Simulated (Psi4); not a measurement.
# CClF3 (SMILES FC(F)(F)Cl): PBE0/def2-SVPD

What is the vertical ionisation energy of CClF3 at PBE0/def2-SVPD? 

The calculation is run with Psi4 1.11.

1 further run of the same task is left out (it didn't finish).

**What was measured.**

From NIST CCCBDB, for the gas: dipole moment 0.5 D.

The results are compared with them further down.

### Step 1. The structure to begin with

The species is CClF3 (5 atoms), meant as a singlet with charge 0. As SMILES, `FC(F)(F)Cl`. Geometry: relaxed at PBE0-D4/def2-TZVP.

Bond lengths: F1–C2 1.322 Å, C2–F3 1.322 Å, C2–F4 1.322 Å, C2–Cl5 1.756 Å. Angles: F1–C2–F3 108.7°, F1–C2–F4 108.7°, F1–C2–Cl5 110.2°, F3–C2–F4 108.7°, F3–C2–Cl5 110.2°, F4–C2–Cl5 110.2°.

### Step 2. Energy and gradient at PBE0/def2-SVPD

The input, job.inp:

```
memory 1.6 GB

molecule mol {
  0 1
  F
  C 1 r2
  F 2 r3 1 a3
  F 2 r4 1 a4 3 d4
  Cl 2 r5 1 a5 3 d5

  r2 = 1.321717
  r3 = 1.32177
  a3 = 108.70687
  r4 = 1.321754
  a4 = 108.70932
  d4 = -118.17671
  r5 = 1.755526
  a5 = 110.225
  d5 = 120.90719
  symmetry c1
  no_reorient
  no_com
}

set globals {
  basis def2-SVPD
  puream true
  e_convergence 1e-09
  d_convergence 1e-08
  scf_type pk
  dft_radial_points 99
  dft_spherical_points 590
}

E, wfn = gradient('pbe0', return_wfn=True)
oeprop(wfn, 'DIPOLE', 'LOWDIN_CHARGES', 'WIBERG_LOWDIN_INDICES', title='PBE0')
print_variables()
```

Launch:

```
psi4 -i job.inp -o job.out -n 1
```

job.out:

```text
[...]
  Running in c1 symmetry.
[...]
  Nuclear repulsion =  251.228641838567256
[...]
  Multiplicity = 1
[...]
  Nalpha       = 25
  Nbeta        = 25
[...]
    Number of basis functions: 116
[...]
   @RKS iter   1:  -796.90752150013691    9.02530e-02   4.30437e-03 DIIS/ADIIS
[...]
   @RKS iter  10:  -796.98771902206443    1.13687e-13   8.88255e-09 DIIS
[...]
    Orbital Energies [Eh]
    ---------------------
    Doubly Occupied:
       1A   -101.735306     2A    -24.855189     3A    -24.855181
       4A    -24.855167     5A    -10.561768     6A     -9.584082
       7A     -7.326032     8A     -7.315417     9A     -7.315417
      10A     -1.388551    11A     -1.289698    12A     -1.289678
      13A     -0.929926    14A     -0.744730    15A     -0.663938
      16A     -0.663931    17A     -0.626890    18A     -0.531678
      19A     -0.531677    20A     -0.495594    21A     -0.495586
      22A     -0.468323    23A     -0.453472    24A     -0.374199
      25A     -0.374197
[...]
  @RKS Final Energy:  -796.98771902206443
   => Energetics <=
    Nuclear Repulsion Energy =            251.2286418385672562
    One-Electron Energy =               -1602.3252707705928515
    Two-Electron Energy =                 602.9290151002514904
    DFT Exchange-Correlation Energy =     -48.8201051902903274
    Empirical Dispersion Energy =           0.0000000000000000
    VV10 Nonlocal Energy =                  0.0000000000000000
    Total Energy =                       -796.9877190220644252
[...]
  -Total Gradient:
     Atom            X                  Y                   Z
    ------   -----------------  -----------------  -----------------
       1       -0.000295234959    -0.000179366244     0.000421509728
       2        0.002316124028     0.001409580926     0.000970441169
       3       -0.000292440802     0.000317275760    -0.000296526917
       4        0.000136985698    -0.000413022993    -0.000284091451
       5       -0.001863215167    -0.001124636554    -0.000801480065
[...]
 Multipole Moments:
 ------------------------------------------------------------------------------------
     Multipole            Electronic (a.u.)      Nuclear  (a.u.)        Total (a.u.)
 ------------------------------------------------------------------------------------
 L = 1.  Multiply by 2.5417464519 to convert [e a0] to [Debye]
 Dipole X            :         -0.6629606            0.7724542            0.1094936
 Dipole Y            :         -0.3968548            0.4624747            0.0656199
 Dipole Z            :         -0.2847383            0.3316778            0.0469396
 Magnitude           :                                                    0.1360079
[...]
```

Wall time 16 s (1 thread of Intel Xeon 6975P-C (Granite Rapids), shared host); peak memory 0.67 GiB.

### Step 3. The doublet cation: the energy at UPBE0/def2-SVPD

The input, input.in:

```
memory 1.6 GB

molecule {
  1 2
  F      0.213700     0.019100     1.326100
  C     -0.002200    -0.082500     0.026100
  F     -1.249600    -0.474600    -0.167100
  F      0.811700    -0.999000    -0.468500
  Cl     0.276300     1.463300    -0.758000
  symmetry c1
  no_reorient
  no_com
}

set {
  basis                def2-SVPD
  reference            uks
  puream               true
  e_convergence        1e-09
  d_convergence        1e-08
  scf_type             pk
  dft_radial_points    99
  dft_spherical_points 590
  maxiter              100
}

result, w = energy("pbe0", return_wfn=True)
oeprop(w, "LOWDIN_CHARGES", "WIBERG_LOWDIN_INDICES", "DIPOLE", title="PBE0")
print_variables()
```

Launch:

```
psi4 -i input.in -o input.out -n 1
```

input.out:

```text
[...]
  Running in c1 symmetry.
[...]
  Nuclear repulsion =  251.228625177234051
[...]
  Multiplicity = 2
[...]
  Nalpha       = 25
  Nbeta        = 24
[...]
    Number of basis functions: 116
[...]
   @UKS iter   1:  -796.39828007414076    5.99494e-01   4.63625e-03 DIIS/ADIIS
[...]
   @UKS iter  67:  -796.50910723749769   -9.09495e-13   8.02164e-09 DIIS
[...]
   @S^2 Observed:                7.535505682E-01
[...]
    Orbital Energies [Eh]
    ---------------------
    Alpha Occupied:
       1A   -102.137560     2A    -25.109930     3A    -25.093462
       4A    -25.093150     5A    -10.821842     6A     -9.980982
       7A     -7.730280     8A     -7.716780     9A     -7.706278
      10A     -1.630141    11A     -1.532892    12A     -1.523837
      13A     -1.291144    14A     -0.996348    15A     -0.909690
      16A     -0.905197    17A     -0.898350    18A     -0.789235
      19A     -0.768439    20A     -0.756969    21A     -0.739713
      22A     -0.732848    23A     -0.719867    24A     -0.700569
      25A     -0.695494
    Alpha Virtual:
[...]
  @UKS Final Energy:  -796.50910723749769
   => Energetics <=
    Nuclear Repulsion Energy =            251.2286251772340506
    One-Electron Energy =               -1588.0110807503597243
    Two-Electron Energy =                 588.7978913996820438
    DFT Exchange-Correlation Energy =     -48.5245430640541215
    Empirical Dispersion Energy =           0.0000000000000000
    VV10 Nonlocal Energy =                  0.0000000000000000
    Total Energy =                       -796.5091072374976875
[...]
 Multipole Moments:
 ------------------------------------------------------------------------------------
     Multipole            Electronic (a.u.)      Nuclear  (a.u.)        Total (a.u.)
 ------------------------------------------------------------------------------------
 L = 1.  Multiply by 2.5417464519 to convert [e a0] to [Debye]
 Dipole X            :         -4.7255354            5.0381988            0.3126634
 Dipole Y            :        -19.4973098           21.3361418            1.8388320
 Dipole Z            :         11.3355673          -12.3113767           -0.9758094
 Magnitude           :                                                    2.1050571
[...]
```

It took 81 s on 1 thread of Intel Xeon 6975P-C (Granite Rapids), shared host; peak memory 0.68 GiB.

### Step 4. What came out

Level: PBE0/def2-SVPD.

| quantity | value |
| --- | --- |
| singlet CClF3: total energy | -796.98772 Eh |
| singlet CClF3: dipole moment | 0.35 D |
| singlet CClF3: HOMO energy | -10.18 eV |
| singlet CClF3: LUMO energy | -0.21 eV |
| singlet CClF3: HOMO–LUMO gap | 9.97 eV |
| singlet CClF3: largest force on an atom | 0.148 eV/Å |
| doublet cation: total energy | -796.50911 Eh |
| doublet cation: HOMO energy (highest over α and β) | -18.62 eV |
| doublet cation: LUMO energy (lowest over α and β) | -15.78 eV |
| doublet cation: ⟨S²⟩ | 0.754 |
| vertical ionisation energy (to the doublet cation) | 13.024 eV |

In words: The vertical ionisation energy comes to 13.02 eV (1257 kJ/mol). −ε(HOMO) before ionisation, 10.18 eV, is 2.84 eV below this ionisation energy. At PBE0/def2-SVPD: The measured dipole moment is 0.50 D (NIST CCCBDB); the computed value is 0.15 D (31 %) too low.
